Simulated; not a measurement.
# SiPF+ (quartet): correlated methods under varied settings

What do other methods and options give for SiPF+ (quartet) at this geometry, and how long do they take?

Computed with an electronic-structure code, Gaussian basis. Level: the settings change from run to run.

31 further runs of the same task are left out: 11 for a known fault of the program, 8 that didn't finish, 12 set aside as unsound or not needed.

## Step 1: The system

The geometry is a PBE0/def2-TZVP stationary point (not a proven minimum) of the parent state, kept for this charge and spin.

3 atoms, charge 1, spin multiplicity 4.

Atoms are counted from 1 here; the program's logs count them from 0.

Bond lengths: F1–P2 1.612 Å, P2–Si3 2.219 Å. Angles: F1–P2–Si3 106.4°.

Geometry (Å):

```xyz
3

F     0.00000   -0.67431    1.49035
P     0.00000    0.60039    0.50350
Si    0.00000   -0.20600   -1.56342
```

## Step 2: MP2 on UHF/def2-SVP

in.yaml

```yaml
crystal:
  periodic: [false, false, false]
  atoms:
    - {symbol: F, position_ang: [0.000000, -0.674306, 1.490349]}
    - {symbol: P, position_ang: [0.000000, 0.600388, 0.503498]}
    - {symbol: Si, position_ang: [0.000000, -0.205998, -1.563422]}
basis:
  gaussian: {orbitals: def2-SVP}
total_charge: 1
magnetization: {spin_polarized: true, initial_magnetization: 3}
correlation: {method: mp2, electrons: outside_noble_gas}
```

Started as:

```bash
$ dft run in.yaml --threads 1 --pin off --events-out ev --progress --plain --max-ram 2393MiB
```

The log of the run:

```text
Functional definition: HF
  name "HF"
  cite "Fock, Z. Phys. 61, 126 (1930) doi:10.1007/BF01340294"
  parent pbe
  exchange = exact_x
  correlation = 0
452 factors; integrals over basis functions are off by at most 9.5e-4 eV
mean field evaluation 1: about -19814.8253 eV, gradient 3.8e1 eV
mean field evaluation 2: about -19814.8669 eV, gradient 3.8e1 eV
mean field evaluation 4: about -19821.7860 eV, gradient 3.9e0 eV
mean field evaluation 8: about -19822.2256 eV, gradient 4.8e-1 eV
mean field evaluation 16: about -19822.2333 eV, gradient 3.6e-6 eV
mean field evaluation 32: about -19821.9377 eV, gradient 4.4e0 eV
mean field evaluation 64: about -19815.6833 eV, gradient 6.9e-1 eV
mean field -19822.23334725 eV, -728.4536395192 hartree, gradient 3.6e-6 eV, S^2 3.781357; 9 other end points of the search recorded, 0 dependent functions left out
11 core orbitals not correlated: weight in the atoms' cores, before any rotation towards them, 1.000 or more for the frozen orbitals, at most 0.000 for the correlated occupied ones
reference -19822.23334725 eV, -728.4536395192 hartree; 9, 6 occupied and 30, 33 virtual orbitals, 452 factors
second order -8.80069723 eV of doubles, -0.00000000 eV of singles
Total energy: -19831.03404449 eV, -728.7770591773 hartree
```

It took 4.5 s on 1 thread of Intel Xeon at 2.50GHz, shared host.

From the report: ⟨S²⟩ of the determinant 3.781 (pure quartet: 3.75).

## Step 3: CASSCF(5,4)/cc-pVDZ

in.yaml

```yaml
crystal:
  periodic: [false, false, false]
  atoms:
    - {symbol: F, position_ang: [0.000000, -0.674306, 1.490349]}
    - {symbol: P, position_ang: [0.000000, 0.600388, 0.503498]}
    - {symbol: Si, position_ang: [0.000000, -0.205998, -1.563422]}
basis:
  gaussian: {orbitals: cc-pVDZ}
total_charge: 1
magnetization: {spin_polarized: false, initial_magnetization: 3}
hamiltonian: {pseudopotentials: {relativity: scalar}}
correlation: {active_space: {window: {electrons: 5, orbitals: 4}}}
output: {forces: true}
```

Same command.

The log of the run (excerpt; [...] marks lines left out):

```text
Functional definition: HF
  name "HF"
  cite "Fock, Z. Phys. 61, 126 (1930) doi:10.1007/BF01340294"
  parent pbe
[...]
506 factors; integrals over basis functions are off by at most 8.2e-4 eV
[...]
mean field -19866.81567720 eV, -730.0920099256 hartree, gradient 1.5e-6 eV, S^2 3.750000; 9 other end points of the search recorded, 0 dependent functions left out
reference -19866.81567720 eV, -730.0920099256 hartree; 20, 17 occupied and 30, 33 virtual orbitals, 506 factors
state -19866.81567720 eV, -730.0920099256 hartree
[...]
Total energy: -19866.81567720 eV, -730.0920099256 hartree
Relativity: scalar
Atom 0 at     0.000000    -0.674306     1.490349 Å, force     0.000000     0.983499    -0.741216 eV/Å
Atom 1 at     0.000000     0.600388     0.503498 Å, force     0.000000    -0.305102     2.512006 eV/Å
Atom 2 at     0.000000    -0.205998    -1.563422 Å, force    -0.000000    -0.678397    -1.770789 eV/Å
Dipole moment:    -0.000000     0.337640    -0.822067 e Å
```

Wall time 12 s (1 thread of Intel Xeon at 2.50GHz, shared host).

From the report: 4 determinants; active occupations 2.00, 1.00, 1.00, 1.00. With so small a space the active step adds no correlation: the energy is the mean field's.

## Step 4: BCCD/cc-pVDZ

in.yaml

```yaml
crystal:
  periodic: [false, false, false]
  atoms:
    - {symbol: F, position_ang: [0.000000, -0.674306, 1.490349]}
    - {symbol: P, position_ang: [0.000000, 0.600388, 0.503498]}
    - {symbol: Si, position_ang: [0.000000, -0.205998, -1.563422]}
basis:
  gaussian: {orbitals: cc-pVDZ}
total_charge: 1
magnetization: {spin_polarized: true, initial_magnetization: 3}
hamiltonian: {xc: {name: B3LYP}}
correlation: {method: bccd, electrons: outside_noble_gas}
scf: {omitted_lower_state_checks: [cluster_reference]}
```

Same command.

The log of the run (excerpt; [...] marks lines left out):

```text
Functional definition: B3LYP
  name "B3LYP"
  cite "Stephens, Devlin, Chabalowski & Frisch, J. Phys. Chem. 98, 11623 (1994) doi:10.1021/j100096a001"
  cite "Becke, Phys. Rev. A 38, 3098 (1988) doi:10.1103/PhysRevA.38.3098"
  cite "Lee, Yang & Parr, Phys. Rev. B 37, 785 (1988) doi:10.1103/PhysRevB.37.785"
  cite "Vosko, Wilk & Nusair, Can. J. Phys. 58, 1200 (1980) doi:10.1139/p80-159"
[...]
506 factors; integrals over basis functions are off by at most 8.2e-4 eV
[...]
mean field -19872.76119318 eV, -730.3105036080 hartree, gradient 8.5e-6 eV, S^2 3.753588; 2 other end points of the search recorded, 0 dependent functions left out
11 core orbitals not correlated: weight in the atoms' cores, before any rotation towards them, 1.000 or more for the frozen orbitals, at most 0.000 for the correlated occupied ones
reference -19829.42250074 eV, -728.7178360370 hartree; 9, 6 occupied and 30, 33 virtual orbitals, 506 factors
second order -9.80924698 eV of doubles, -0.44053604 eV of singles
cycle   1  -9.76731426 eV  change    4.6e-1 eV  update   1.4e-1
[...]
cycle  14  -10.34835260 eV  change   -7.1e-6 eV  update   7.3e-6
Total energy: -19839.77085335 eV, -729.0981309808 hartree
Checks for a lower state left out: cluster_reference
```

Run time: 8.5 s. Hardware: 1 thread of Intel Xeon at 2.50GHz, shared host.

From the report: ⟨S²⟩ of the determinant 3.754 (pure quartet: 3.75); correlation -10.3484 eV; largest double amplitude 0.09.

## Step 5: CCSD on ROHF/cc-pVDZ

in.yaml

```yaml
crystal:
  periodic: [false, false, false]
  atoms:
    - {symbol: F, position_ang: [0.000000, -0.674306, 1.490349]}
    - {symbol: P, position_ang: [0.000000, 0.600388, 0.503498]}
    - {symbol: Si, position_ang: [0.000000, -0.205998, -1.563422]}
basis:
  gaussian: {orbitals: cc-pVDZ}
total_charge: 1
magnetization: {spin_polarized: false, initial_magnetization: 3}
hamiltonian: {pseudopotentials: {relativity: scalar}}
correlation: {method: ccsd, electrons: all}
```

The command is unchanged.

The log of the run (excerpt; [...] marks lines left out):

```text
Functional definition: HF
  name "HF"
  cite "Fock, Z. Phys. 61, 126 (1930) doi:10.1007/BF01340294"
  parent pbe
[...]
506 factors; integrals over basis functions are off by at most 8.2e-4 eV
[...]
mean field -19866.81567720 eV, -730.0920099256 hartree, gradient 1.5e-6 eV, S^2 3.750000; 10 other end points of the search recorded, 0 dependent functions left out
[...]
determinant -19866.81567720 eV, -730.0920099256 hartree, with singles and doubles -19877.11864498 eV, -730.4706370083 hartree
determinant -19865.89676696 eV, -730.0582405974 hartree, with singles and doubles -19876.02592923 eV, -730.4304804448 hartree
determinant -19863.41083160 eV, -729.9668841579 hartree, with singles and doubles -19873.67021645 eV, -730.3439095970 hartree
reference -19866.81567720 eV, -730.0920099256 hartree; 20, 17 occupied and 30, 33 virtual orbitals, 506 factors
second order -9.44789356 eV of doubles, -0.10654845 eV of singles
cycle   1  -10.30361694 eV  change   -6.5e-4 eV  update   3.4e-3
[...]
cycle   9  -10.30563777 eV  change    2.1e-5 eV  update   1.2e-5
Total energy: -19877.12131497 eV, -730.4707351283 hartree
Relativity: scalar
```

It took 28 s on 1 thread of Intel Xeon at 2.50GHz, shared host; peak memory 0.25 GiB.

From the report: correlation -10.3056 eV; T1 0.021; largest double amplitude 0.09.

## Step 6: NEVPT2(3,5)/cc-pVDZ

Changes to in.yaml since step 5:

```diff
@@ -11,2 +11,3 @@
 hamiltonian: {pseudopotentials: {relativity: scalar}}
-correlation: {method: ccsd, electrons: all}
+correlation: {method: sc_nevpt2, electrons: valence, active_space: {window: {electrons: 3, orbitals: 5}}}
+output: {forces: true}
```

Same command.

The log of the run (excerpt; [...] marks lines left out):

```text
Functional definition: HF
  name "HF"
  cite "Fock, Z. Phys. 61, 126 (1930) doi:10.1007/BF01340294"
  parent pbe
[...]
506 factors; integrals over basis functions are off by at most 8.2e-4 eV
[...]
mean field -19866.81567720 eV, -730.0920099256 hartree, gradient 1.5e-6 eV, S^2 3.750000; 9 other end points of the search recorded, 0 dependent functions left out
reference -19866.81567720 eV, -730.0920099256 hartree; 20, 17 occupied and 30, 33 virtual orbitals, 506 factors
state -19866.95220014 eV, -730.0970270511 hartree
state -19866.95220014 eV, -730.0970270511 hartree; corrected -19875.95735321 eV, -730.4279603228 hartree
[...]
Total energy: -19875.95735321 eV, -730.4279603228 hartree
Relativity: scalar
Atom 0 at     0.000000    -0.674306     1.490349 Å, force    -0.000000     0.159098    -0.411215 eV/Å
Atom 1 at     0.000000     0.600388     0.503498 Å, force     0.000000     0.329044     1.207097 eV/Å
Atom 2 at     0.000000    -0.205998    -1.563422 Å, force    -0.000000    -0.488142    -0.795882 eV/Å
Dipole moment:    -0.000000     0.187451    -0.809793 e Å
```

Run time: 12 s. Hardware: 1 thread of Intel Xeon at 2.50GHz, shared host.

From the report: 6 determinants; active occupations 1.00, 0.99, 0.99, 0.01, 0.01.

## Step 7: CCSD(T)/6-31G*

in.yaml

```yaml
crystal:
  periodic: [false, false, false]
  atoms:
    - {symbol: F, position_ang: [0.000000, -0.674306, 1.490349]}
    - {symbol: P, position_ang: [0.000000, 0.600388, 0.503498]}
    - {symbol: Si, position_ang: [0.000000, -0.205998, -1.563422]}
basis:
  gaussian: {orbitals: "6-31G*"}
total_charge: 1
magnetization: {spin_polarized: false, initial_magnetization: 3}
hamiltonian: {xc: {name: PBE0}}
correlation: {method: ccsd_t, electrons: valence}
accuracy: high
scf: {lower_state_search: full}
output: {forces: true}
```

Same command.

The log of the run (excerpt; [...] marks lines left out):

```text
Functional definition: PBE0
  name "PBE0"
  cite "Adamo & Barone, J. Chem. Phys. 110, 6158 (1999) doi:10.1063/1.478522"
  cite "Perdew, Burke & Ernzerhof, Phys. Rev. Lett. 77, 3865 (1996) doi:10.1103/PhysRevLett.77.3865"
  parent pbe
[...]
961 factors; integrals over basis functions are off by at most 4.0e-9 eV
[...]
mean field -19861.30860471 eV, -729.8896287445 hartree, gradient 8.6e-8 eV, S^2 3.750000; 8 other end points of the search recorded, 0 dependent functions left out
[...]
11 core orbitals not correlated: weight in the atoms' cores, before any rotation towards them, 1.000 or more for the frozen orbitals, at most 0.000 for the correlated occupied ones
reference -19828.33931285 eV, -728.6780296160 hartree; 9, 6 occupied and 33, 36 virtual orbitals, 961 factors
second order -9.25690749 eV of doubles, -0.46317037 eV of singles
cycle   1  -9.23676843 eV  change    4.7e-1 eV  update   1.4e-1
[...]
cycle  27  -9.79135490 eV  change  -4.0e-10 eV  update   1.1e-9
perturbative correction -0.39833765 eV, -0.0146386387 hartree
[...]
Total energy: -19838.52900540 eV, -729.0524939106 hartree
Atom 0 at     0.000000    -0.674306     1.490349 Å, force     0.000000     0.788819    -0.590845 eV/Å
Atom 1 at     0.000000     0.600388     0.503498 Å, force     0.000000    -0.418706     1.570888 eV/Å
Atom 2 at     0.000000    -0.205998    -1.563422 Å, force    -0.000000    -0.370112    -0.980042 eV/Å
Dipole moment:     0.000000     0.265953    -0.684936 e Å
```

It took 84 s on 1 thread of Intel Xeon at 2.50GHz, shared host; peak memory 0.29 GiB.

From the report: correlation -10.1897 eV; T1 0.017; largest double amplitude 0.09. The orbitals are Kohn-Sham ones, so correlation energy and T1 don't compare with those on Hartree-Fock orbitals.

## Step 8: The runs in one table

Where basis and cores are those of an earlier UCCSDT(Q)/cc-pVDZ run (-19840.3373 eV), and the state is the same kind, the miss against it is given.

```csv
level,correlated,functions,energy (eV),from UCCSDT(Q) (meV),time
MP2 on UHF/def2-SVP,outside noble gas,50,-19831.0340,,4.5 s
"CASSCF(5,4)/cc-pVDZ (relativity set)",,50,-19866.8157,,12 s
BCCD/cc-pVDZ (on B3LYP orbitals),outside noble gas,50,-19839.7709,566.4,8.5 s
CCSD on ROHF/cc-pVDZ (relativity set),all,50,-19877.1213,,28 s
"NEVPT2(3,5)/cc-pVDZ (relativity set)",valence,50,-19875.9574,,12 s
CCSD(T)/6-31G* (on PBE0 orbitals),valence,53,-19838.5290,,84 s
```

## Step 9: Summary of results

| quantity | value |
| --- | --- |
| runs | 6 |
| quickest | MP2 on UHF/def2-SVP, 4.5 s |
| slowest | CCSD(T)/6-31G* (on PBE0 orbitals), 84 s |

In words: Total energies in different bases, with other cores or another treatment of relativity can't be set against each other. CCSD(T)/6-31G* (on PBE0 orbitals) took 19 times as long as MP2 on UHF/def2-SVP; the jobs differ in more than the method. Cores frozen from Kohn-Sham orbitals shift the total energy.
